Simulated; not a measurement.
TiS$_{2}$ (CdI2 type, P-3m1), DFT-PBEsol with PAW potentials, all energies at zero smearing, with the estimated change up to a 700 eV cutoff added, with one set of potentials and settings (totals compare only within such a set). Cell of 3 atoms (1 Ti, 2 S): -4247.754 eV.

```
element              reference phase  E (eV/atom)
-------  ---------------------------  -----------
Ti       P6/mmm, 3 atoms in the cell   -2473.9163
S         Fddd, 32 atoms in the cell    -884.8925
```

Formation energy per atom, worked out: (-4247.754 − 1×(-2473.9163) − 2×(-884.8925))/3 = -1.351 eV/atom (-130 kJ per mol of atoms), at 0 K, without zero-point energy or fitted corrections.

Measured, for comparison: ΔH_f (eV/atom) -1.41 [room temperature; 298 K; as given in Yubo Zhang, Daniil A. Kitchaev, Julia Yang et al., npj Computational Materials (2018), doi:10.1038/s41524-018-0065-z] against -1.35. The calculation is for a static lattice.

The PBEsol relaxation kept the symmetry of its start. The workflow began spin-polarised and lost its moments. A crystal of weakly bound layers computed without a dispersion correction: the cell and the soft elastic constants depend strongly on that. The references are the lowest solids computed at this level, not always the standard phases.

Potentials: the earlier of the program's two PAW sets. The files were generated under PBE; for other functionals the program regenerates the frozen cores, and for LDA and PBEsol the local potential too.
